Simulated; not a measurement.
# SO2 (sulfur dioxide) at 4 levels

We compute a comparison of 4 runs (BLYP/STO-3G, PBE/STO-3G, UPBE0/STO-3G, UCCSD(T)/STO-3G) of SO2 (sulfur dioxide). 

The results are computed with an electronic-structure code.

47 further runs of the same task are left out: 20 that didn't finish, 27 set aside as unsound or not needed.

**Experimental background.**

In its ground state SO$_2$ is a bent molecule with two equivalent, short S–O bonds of multiple-bond character, whose motions are a symmetric stretch $\nu_1$, a bend $\nu_2$ and an antisymmetric stretch $\nu_3$.

For the ground state, FTIR absorption of 1000 µL/L SO$_2$ in SF$_6$ at about atmospheric pressure has its characteristic peak at $1360$ cm$^{-1}$ [2]. The source calls this the symmetrical stretch [2], but the position is that of $\nu_3$; $\nu_1$ lies well below it. The monomer in its stable site in solid argon at 10 K has $\nu_3$ at $1355.0$ cm$^{-1}$ [3], and the small difference may come from the matrix.

Most of the values here are for the excited $\tilde{C}\,^1B_2$ state. Its 0–0 origin, from rotationally resolved UV spectra of earlier work, is $42573.450 \pm 0.004$ cm$^{-1}$ (uncertainties for this state are $2\sigma$) [1]. This origin includes the change in zero-point energy, which puts it roughly 700 cm$^{-1}$ below the difference between the potential minima. The same earlier work gives $\nu_2 = 377.483 \pm 0.004$ cm$^{-1}$, and a Coriolis-deperturbed fit based on earlier data gives $\nu_1 = 960.047 \pm 0.019$ cm$^{-1}$ [1].

IR-UV double resonance fluorescence in a supersonic jet places the $\nu_3$ fundamental at $212.576 \pm 0.006$ cm$^{-1}$ and the deperturbed levels $(0,0,3)$ and $(0,0,5)$ at $890.943 \pm 0.011$ and $1595.795 \pm 0.013$ cm$^{-1}$ [1]. The step from one to three quanta is thus 678 cm$^{-1}$, more than three times the fundamental, so no harmonic ladder describes this mode. Combination levels include $(0,1,1)$ at $582.196 \pm 0.010$ cm$^{-1}$, also deperturbed, and $(1,0,1)$ at $1261.311 \pm 0.007$ cm$^{-1}$ [1].

The effective rotational constants of the $\tilde{C}$ zero-point level, again from earlier work, are $A = 1.15050 \pm 0.00009$, $B = 0.34751 \pm 0.00005$ and $C = 0.26537 \pm 0.00004$ cm$^{-1}$ [1]. With one quantum of $\nu_3$ they become $1.1474 \pm 0.0016$, $0.3444 \pm 0.0005$ and $0.2614 \pm 0.0004$ cm$^{-1}$ [1].

In the absorption band between 190 and 220 nm, trace SO$_2$ in SF$_6$ has a peak at $205.79$ nm, located from the common zero of first-derivative spectra taken with an excimer lamp [4]. It is a single vibronic feature and not a vertical excitation energy.

Double ionisation of an effusive jet by $40.81$ eV photons, followed by electron and ion coincidences, yields O$_2^+$ + S$^+$ with an onset at about $35.3$ eV and peak intensity at about $36.2$ eV [5]. The channel arises from dication states in the region of $^3B_1$, $^1B_1$ and $^1B_2$, and its onset is well above the thermodynamic threshold for ground-state products [5].

Sources

[1] "Observation of b$_2$ symmetry vibrational levels of the SO$_2$ $\tilde{\mbox{C}}$ $^1$B$_2$ state: Vibrational level staggering, Coriolis interactions, and rotation-vibration constants" (2016, arXiv:1604.06817)
[2] "Electrochemical and Infrared Absorption Spectroscopy Detection of SF6 Decomposition Products" (2017, doi:10.3390/s17112627)
[3] "Structure and IR Spectroscopic Properties of HNCO Complexes with SO2 Isolated in Solid Argon" (2021, doi:10.3390/molecules26216441)
[4] "Application of Excimer Lamp in Quantitative Detection of SF6 Decomposition Component SO2" (2021, doi:10.3390/s21248165)
[5] "Abiotic molecular oxygen production -- ionic pathway from sulphur dioxide" (2021, arXiv:2108.12672)

The runs below aren't set against these values.

### 1 Starting point

The species is SO2 (3 atoms), meant as a singlet with charge 0. SMILES: `O=S=O`. The O3–S2 distance was set to 1.793 Å, away from the relaxed value.

Bond lengths: O1–S2 1.434 Å, S2–O3 1.793 Å. Angles: O1–S2–O3 116.4°.

### 2 A single-point energy at BLYP/STO-3G (run 1)

File in.yaml:

```yaml
crystal:
  periodic: [false, false, false]
  atoms:
    - symbol: O
      position_ang: [-1.072809, 0.972806, -0.476769]
    - symbol: S
      position_ang: [0.177471, 0.714566, 0.176371]
    - symbol: O
      position_ang: [0.690220, -1.001060, 0.264960]
basis:
  gaussian:
    orbitals: STO-3G
magnetization:
  spin_polarized: false
  initial_magnetization: 0
hamiltonian:
  xc: {name: BLYP}
accuracy: high
```

Started as:

```
$ dft run in.yaml --threads 1 --pin off --max-ram 2610MiB --events-out events.jsonl --progress --plain --runs-dir runs
```

The log of the run:

```text
Warning: RAYON_NUM_THREADS=1 ignored (pool sized by the plan → 1); use --threads N
Functional definition: BLYP
  name "BLYP"
  parameter beta = 0.0042
  parameter a = 0.04918
  parameter b = 0.132
  parameter c = 0.2533
  parameter d = 0.349
  exchange = b88_x(beta = beta)
  correlation = lyp_c(a = a, b = b, c = c, d = d)
335 factors; integrals over basis functions are off by at most 2.1e-8 eV
mean field evaluation 1: about -14733.7771 eV, gradient 5.4e1 eV
mean field evaluation 2: about -14552.4322 eV, gradient 1.3e2 eV
mean field evaluation 4: about -14722.7511 eV, gradient 8.8e1 eV
mean field evaluation 8: about -14746.0540 eV, gradient 1.1e-1 eV
mean field evaluation 16: about -14729.2668 eV, gradient 4.7e1 eV
mean field -14746.05405985 eV, -541.9074914651 hartree, gradient 2.6e-8 eV, S^2 0.000000; 0 other end points of the search recorded, 0 dependent functions left out
reference -14746.05408468 eV, -541.9074923776 hartree; 16, 16 occupied and 3, 3 virtual orbitals, 335 factors
Total energy: -14746.05408468 eV, -541.9074923776 hartree
```

It took 0.87 s on 1 thread of AMD EPYC 7R43 (Zen 3), shared host; peak memory 0.1 GiB.

### 3 The energy at PBE/STO-3G (run 2)

File job.yaml:

```yaml
crystal:
  periodic: [false, false, false]
  atoms:
    - symbol: O
      position_ang: [-1.072809, 0.972806, -0.476769]
    - symbol: S
      position_ang: [0.177471, 0.714566, 0.176371]
    - symbol: O
      position_ang: [0.690220, -1.001060, 0.264960]
basis:
  gaussian:
    orbitals: STO-3G
hamiltonian:
  xc: {name: PBE}
accuracy: high
```

Started as:

```
$ dft run job.yaml --threads 1 --pin off --max-ram 2610MiB --events-out events.jsonl --progress --plain --runs-dir runs
```

The log of the run:

```text
Warning: RAYON_NUM_THREADS=1 ignored (pool sized by the plan → 1); use --threads N
Functional definition: PBE
  name "PBE"
  parameter kappa = 0.804
  parameter beta = 0.06672455060314922
  exchange = pbe_x(kappa = kappa, mu = beta*pi^2/3)
  correlation = pbe_c(beta = beta)
335 factors; integrals over basis functions are off by at most 2.1e-8 eV
mean field evaluation 1: about -14727.4802 eV, gradient 5.3e1 eV
mean field evaluation 2: about -14546.9705 eV, gradient 1.3e2 eV
mean field evaluation 4: about -14715.0351 eV, gradient 9.1e1 eV
mean field evaluation 8: about -14739.1728 eV, gradient 1.1e-1 eV
mean field evaluation 16: about -14722.2951 eV, gradient 4.7e1 eV
mean field -14739.17289696 eV, -541.6546133931 hartree, gradient 2.5e-8 eV, S^2 0.000000; 0 other end points of the search recorded, 0 dependent functions left out
reference -14739.17289789 eV, -541.6546134272 hartree; 16, 16 occupied and 3, 3 virtual orbitals, 335 factors
Total energy: -14739.17289789 eV, -541.6546134272 hartree
```

Wall time 0.97 s (1 thread of AMD EPYC 7R43 (Zen 3), shared host); peak memory 0.1 GiB.

Run 3 isn't shown in full; the table further down has it.

### 4 A single-point energy at UCCSD(T)/STO-3G (run 4)

File molecule.yaml:

```yaml
crystal:
  periodic: [false, false, false]
  atoms:
    - {symbol: O, position_ang: [-1.072809, 0.972806, -0.476769]}
    - {symbol: S, position_ang: [0.177471, 0.714566, 0.176371]}
    - {symbol: O, position_ang: [0.690220, -1.001060, 0.264960]}
basis:
  gaussian:
    orbitals: STO-3G
magnetization:
  spin_polarized: true
correlation:
  method: ccsd_t
  frozen_orbitals: {O: 1, S: 5}
accuracy: high
scf:
  omitted_lower_state_checks: [cluster_reference, increment]
```

Started as:

```
$ dft run molecule.yaml --threads 1 --pin off --max-ram 2610MiB --events-out events.jsonl --progress --plain --runs-dir runs
```

The log of the run:

```text
Warning: RAYON_NUM_THREADS=1 ignored (pool sized by the plan → 1); use --threads N
[... 19 lines left out ...]
7 core orbitals not correlated: weight in the atoms' cores, before any rotation towards them, 1.000 or more for the frozen orbitals, at most 0.000 for the correlated occupied ones
[... 46 lines left out ...]
Total energy: -14717.25999127 eV, -540.8493289621 hartree
Checks for a lower state left out: cluster_reference, increment
```

Run time: 1.3 s. Hardware: 1 thread of AMD EPYC 7R43 (Zen 3), shared host.

### 5 All runs side by side

| run | level | frozen core orbitals | energy (Eh) | wall time |
| --- | --- | --- | --- | --- |
| 1 | BLYP/STO-3G | – | -541.907492 | 0.87 s |
| 2 | PBE/STO-3G | – | -541.654613 | 0.97 s |
| 3 | UPBE0/STO-3G | – | -541.708690 | 4.5 s |
| 4 | UCCSD(T)/STO-3G | 7 | -540.849329 | 1.3 s |

### 6 What came out

| quantity | value |
| --- | --- |
| run 4: total energy | -540.84933 Eh |
| run 4: correlation energy (7 core orbitals frozen) | -113.5 mEh |
| run 4: (T) correction | -5.83 mEh |
| run 4: ⟨S²⟩ of the reference determinant | 1.182 |
| run 4: T1 diagnostic | 0.055 |

In words: Totals of different functionals can't be ranked against each other. In runs 1, 2, 3, 4 the basis is minimal, so the values are rough. Spin contamination of the reference: run 4 ⟨S²⟩ = 1.18, run 3 ⟨S²⟩ = 0.81. Where it is this large, the reference is a mixture of spin states, and values that rest on it are in doubt. All runs together took 7.6 s, the longest 4.5 s.
